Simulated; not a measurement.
# NH₂Cl (triplet): correlated methods under varied settings at distance Cl1–H2 along a hydrogen transfer = 1.840 Å

Aim: run NH₂Cl (triplet) at one geometry under a spread of methods and options, and see what each costs and gives.

Computed with an electronic-structure code, Gaussian basis. Level: the settings change from run to run.

10 further runs of the same task are left out: 9 that didn't finish, 1 set aside as unsound or not needed.

## Step 1: What is computed

The geometry derives from fragments relaxed apart (PBE0/def2-TZVP) and kept rigid, so it is no stationary point. A hydrogen atom is moved between rigid fragments.

4 atoms, charge 0, spin multiplicity 3.

Atoms are counted from 1 here; the program's logs count them from 0.

Bond lengths: H2–N3 1.133 Å, N3–H4 1.040 Å. Angles: H2–N3–H4 105.0°.

Geometry (Å):

```xyz
4

Cl   -2.01377    0.25106    0.00000
H    -0.17377    0.25106    0.00000
N     0.95923    0.25106    0.00000
H     1.22831   -0.75317    0.00000
```

## Step 2: BCCD(T) on UHF/cc-pVDZ

in.yaml

```yaml
crystal:
  periodic: [false, false, false]
  atoms:
    - {symbol: Cl, position_ang: [-2.013770, 0.251057, 0.000000]}
    - {symbol: H, position_ang: [-0.173770, 0.251057, 0.000000]}
    - {symbol: N, position_ang: [0.959230, 0.251057, 0.000000]}
    - {symbol: H, position_ang: [1.228311, -0.753170, 0.000000]}
basis:
  gaussian: {orbitals: cc-pVDZ}
magnetization: {spin_polarized: true, initial_magnetization: 2}
correlation: {method: bccd_t, electrons: outside_noble_gas}
scf: {lower_state_search: full}
```

The run is started by

```sh
$ dft run in.yaml --threads 1 --pin off --events-out ev --progress --plain --max-ram 2393MiB
```

Output, shortened:

```text
Functional definition: HF
  name "HF"
  cite "Fock, Z. Phys. 61, 126 (1930) doi:10.1007/BF01340294"
  parent pbe
[...]
421 factors; integrals over basis functions are off by at most 1.4e-3 eV
[...]
mean field -14014.32976886 eV, -515.0171197519 hartree, gradient 6.1e-6 eV, S^2 2.045673; 20 other end points of the search recorded, 0 dependent functions left out
determinant -14014.32976886 eV, -515.0171197519 hartree, with singles and doubles -14022.53809135 eV, -515.3187700393 hartree
determinant -14013.96225591 eV, -515.0036138997 hartree, with singles and doubles -14022.05688141 eV, -515.3010859004 hartree
determinant -14013.95161631 eV, -515.0032229017 hartree, with singles and doubles -14022.04187092 eV, -515.3005342749 hartree
determinant -14011.92871414 eV, -514.9288826184 hartree, with singles and doubles -14020.03398977 eV, -515.2267460036 hartree
determinant -14011.89958285 eV, -514.9278120629 hartree, with singles and doubles -14020.02437745 eV, -515.2263927575 hartree
determinant -14011.34622675 eV, -514.9074766016 hartree, with singles and doubles -14019.95821710 eV, -515.2239614093 hartree
determinant -14014.32976886 eV, -515.0171197519 hartree, with singles and doubles -14022.54120319 eV, -515.3188843976 hartree
determinant -14013.96225591 eV, -515.0036138997 hartree, with singles and doubles -14022.05650979 eV, -515.3010722435 hartree
determinant -14013.95161631 eV, -515.0032229017 hartree, with singles and doubles -14022.04205399 eV, -515.3005410028 hartree
6 core orbitals not correlated: weight in the atoms' cores, before any rotation towards them, 1.000 or more for the frozen orbitals, at most 0.000 for the correlated occupied ones
reference -14014.32976886 eV, -515.0171197519 hartree; 8, 6 occupied and 28, 30 virtual orbitals, 421 factors
second order -7.19368566 eV of doubles, -0.00000000 eV of singles
cycle   1  -8.19969167 eV  change    1.2e-2 eV  update   9.9e-3
[...]
cycle  13  -8.19754088 eV  change   -1.8e-6 eV  update   1.4e-5
perturbative correction -0.16742580 eV, -0.0061527846 hartree
Total energy: -14022.69473554 eV, -515.3245266072 hartree
```

Run time: 10 s. Hardware: 1 thread of Arm Neoverse V2, shared host.

From the report: ⟨S²⟩ of the determinant 2.046 (pure triplet: 2.00); correlation -8.3650 eV; largest double amplitude 0.05.

## Step 3: CCSD(T)/cc-pVDZ

Edit in.yaml of step 2 so:

```diff
@@ -10,3 +10,5 @@
 magnetization: {spin_polarized: true, initial_magnetization: 2}
-correlation: {method: bccd_t, electrons: outside_noble_gas}
-scf: {lower_state_search: full}
+hamiltonian: {xc: {name: r2SCAN}}
+correlation: {method: ccsd_t, electrons: valence}
+accuracy: high
+scf: {omitted_lower_state_checks: [cluster_reference]}
```

Same command.

Output, shortened:

```text
Functional definition: r2SCAN
  name "r2SCAN"
  cite "Furness, Kaplan, Ning, Perdew & Sun, J. Phys. Chem. Lett. 11, 8208 (2020) doi:10.1021/acs.jpclett.0c02405"
  cite "Furness, Kaplan, Ning, Perdew & Sun, J. Phys. Chem. Lett. 11, 9248 (2020) doi:10.1021/acs.jpclett.0c03077"
  parent r2scan
[...]
843 factors; integrals over basis functions are off by at most 4.1e-9 eV
[...]
mean field -14040.24376690 eV, -515.9694416144 hartree, gradient 8.0e-8 eV, S^2 2.011702; 8 other end points of the search recorded, 0 dependent functions left out
6 core orbitals not correlated: weight in the atoms' cores, before any rotation towards them, 1.000 or more for the frozen orbitals, at most 0.000 for the correlated occupied ones
reference -14013.73046371 eV, -514.9950956935 hartree; 8, 6 occupied and 28, 30 virtual orbitals, 843 factors
second order -7.76894864 eV of doubles, -0.26342527 eV of singles
cycle   1  -8.34281249 eV  change   -9.2e-1 eV  update   5.8e-2
[...]
cycle  36  -8.72963388 eV  change   9.0e-10 eV  update  7.6e-10
perturbative correction -0.18330752 eV, -0.0067364271 hartree
WARN: these amplitudes may be one of several solutions (largest doubles amplitude 0.06, level shift 3.10 eV)
Total energy: -14022.64340510 eV, -515.3226402484 hartree
Checks for a lower state left out: cluster_reference
```

Run time: 26 s. Hardware: 1 thread of Arm Neoverse V2, shared host.

From the report: ⟨S²⟩ of the determinant 2.012 (pure triplet: 2.00); correlation -8.9129 eV; T1 0.037; largest double amplitude 0.06. The orbitals are Kohn-Sham ones, so correlation energy and T1 don't compare with those on Hartree-Fock orbitals. The report flags that the cluster equations may have other roots.

## Step 4: CCSD(T) on UHF/def2-SVP

Edit in.yaml of step 3 so:

```diff
@@ -8,7 +8,5 @@
 basis:
-  gaussian: {orbitals: cc-pVDZ}
+  gaussian: {orbitals: def2-SVP}
 magnetization: {spin_polarized: true, initial_magnetization: 2}
-hamiltonian: {xc: {name: r2SCAN}}
-correlation: {method: ccsd_t, electrons: valence}
-accuracy: high
-scf: {omitted_lower_state_checks: [cluster_reference]}
+correlation: {method: ccsd_t, electrons: outside_noble_gas}
+output: {forces: true}
```

Same command.

Output, shortened:

```text
Functional definition: HF
  name "HF"
  cite "Fock, Z. Phys. 61, 126 (1930) doi:10.1007/BF01340294"
  parent pbe
[...]
406 factors; integrals over basis functions are off by at most 1.6e-3 eV
[...]
mean field -14008.82129755 eV, -514.8146871648 hartree, gradient 1.2e-6 eV, S^2 2.042999; 17 other end points of the search recorded, 0 dependent functions left out
determinant -14008.82129755 eV, -514.8146871648 hartree, with singles and doubles -14016.95551204 eV, -515.1136140337 hartree
determinant -14008.51239087 eV, -514.8033350536 hartree, with singles and doubles -14016.55960475 eV, -515.0990647091 hartree
determinant -14008.50336070 eV, -514.8030032010 hartree, with singles and doubles -14016.54647780 eV, -515.0985823028 hartree
determinant -14006.54120226 eV, -514.7308952083 hartree, with singles and doubles -14014.61647676 eV, -515.0276560727 hartree
[...]
6 core orbitals not correlated: weight in the atoms' cores, before any rotation towards them, 1.000 or more for the frozen orbitals, at most 0.000 for the correlated occupied ones
reference -14008.82129755 eV, -514.8146871648 hartree; 8, 6 occupied and 28, 30 virtual orbitals, 406 factors
second order -7.13457582 eV of doubles, -0.00000000 eV of singles
cycle   1  -8.13656070 eV  change   -1.6e-6 eV  update   4.0e-6
[...]
cycle   5  -8.13656133 eV  change   8.3e-10 eV  update   1.8e-7
perturbative correction -0.14495166 eV, -0.0053268754 hartree
[...]
Total energy: -14017.10281055 eV, -515.1190271541 hartree
Atom 0 at    -2.013770     0.251057     0.000000 Å, force    -0.009651    -0.099099    -0.000000 eV/Å
Atom 1 at    -0.173770     0.251057     0.000000 Å, force     1.682134    -0.025827     0.000000 eV/Å
Atom 2 at     0.959230     0.251057     0.000000 Å, force    -1.358810     0.157945     0.000000 eV/Å
Atom 3 at     1.228311    -0.753170     0.000000 Å, force    -0.313674    -0.033018    -0.000000 eV/Å
Dipole moment:     0.056222    -0.312297    -0.000000 e Å
```

It took 11 s on 1 thread of Arm Neoverse V2, shared host.

From the report: ⟨S²⟩ of the determinant 2.043 (pure triplet: 2.00); correlation -8.2815 eV; T1 0.021; largest double amplitude 0.04.

## Step 5: BCCD(T) on UHF/cc-pVDZ

Edit in.yaml of step 4 so:

```diff
@@ -8,5 +8,5 @@
 basis:
-  gaussian: {orbitals: def2-SVP}
+  gaussian: {orbitals: cc-pVDZ}
 magnetization: {spin_polarized: true, initial_magnetization: 2}
-correlation: {method: ccsd_t, electrons: outside_noble_gas}
-output: {forces: true}
+correlation: {method: bccd_t, electrons: all}
+scf: {lower_state_search: full}
```

Same command.

Output, shortened:

```text
Functional definition: HF
  name "HF"
  cite "Fock, Z. Phys. 61, 126 (1930) doi:10.1007/BF01340294"
  parent pbe
[...]
421 factors; integrals over basis functions are off by at most 1.4e-3 eV
[...]
mean field -14014.32976886 eV, -515.0171197519 hartree, gradient 6.1e-6 eV, S^2 2.045673; 20 other end points of the search recorded, 0 dependent functions left out
determinant -14014.32976886 eV, -515.0171197519 hartree, with singles and doubles -14022.72897327 eV, -515.3257848204 hartree
determinant -14013.96225591 eV, -515.0036138997 hartree, with singles and doubles -14022.24849423 eV, -515.3081275415 hartree
determinant -14013.95161631 eV, -515.0032229017 hartree, with singles and doubles -14022.23350713 eV, -515.3075767759 hartree
determinant -14011.92871414 eV, -514.9288826184 hartree, with singles and doubles -14020.22818048 eV, -515.2338823805 hartree
determinant -14011.89958285 eV, -514.9278120629 hartree, with singles and doubles -14020.21697482 eV, -515.2334705803 hartree
determinant -14011.34622675 eV, -514.9074766016 hartree, with singles and doubles -14020.14941009 eV, -515.2309876221 hartree
determinant -14014.32976886 eV, -515.0171197519 hartree, with singles and doubles -14022.73203180 eV, -515.3258972197 hartree
determinant -14013.96225591 eV, -515.0036138997 hartree, with singles and doubles -14022.24813490 eV, -515.3081143365 hartree
determinant -14013.95161631 eV, -515.0032229017 hartree, with singles and doubles -14022.23366683 eV, -515.3075826447 hartree
reference -14014.32976886 eV, -515.0171197519 hartree; 14, 12 occupied and 28, 30 virtual orbitals, 421 factors
second order -7.41075566 eV of doubles, -0.00000000 eV of singles
cycle   1  -8.39020829 eV  change    1.2e-2 eV  update   9.8e-3
[...]
cycle  12  -8.38844880 eV  change   -4.2e-6 eV  update   3.1e-5
perturbative correction -0.17279694 eV, -0.0063501706 hartree
Total energy: -14022.89101461 eV, -515.3317397300 hartree
```

It took 26 s on 1 thread of Arm Neoverse V2, shared host.

From the report: ⟨S²⟩ of the determinant 2.046 (pure triplet: 2.00); correlation -8.5612 eV; largest double amplitude 0.05.

## Step 6: All runs side by side

Where basis and cores are those of an earlier UCCSDT(Q)/cc-pVDZ run (-14022.7320 eV), and the state is the same kind, the miss against it is given. † marks a result that the program doubts.

```csv
level,correlated,functions,energy (eV),from UCCSDT(Q) (meV),time
BCCD(T) on UHF/cc-pVDZ,outside noble gas,42,-14022.6947,37.3,10 s
CCSD(T)/cc-pVDZ (on r2SCAN orbitals) †,valence,42,-14022.6434,88.6,26 s
CCSD(T) on UHF/def2-SVP,outside noble gas,42,-14017.1028,,11 s
BCCD(T) on UHF/cc-pVDZ,all,42,-14022.8910,,26 s
```

## Step 7: Summary of results

| quantity | value |
| --- | --- |
| runs | 4 |
| quickest | BCCD(T) on UHF/cc-pVDZ, 10 s |
| slowest | CCSD(T)/cc-pVDZ (on r2SCAN orbitals) †, 26 s |

In words: Total energies in different bases, with other cores or another treatment of relativity can't be set against each other. CCSD(T)/cc-pVDZ (on r2SCAN orbitals) † took 3 times as long as BCCD(T) on UHF/cc-pVDZ; the jobs differ in more than the method. Among the correlated runs with a miss given, it spans +37 to +89 meV. Cores frozen from Kohn-Sham orbitals shift the total energy.
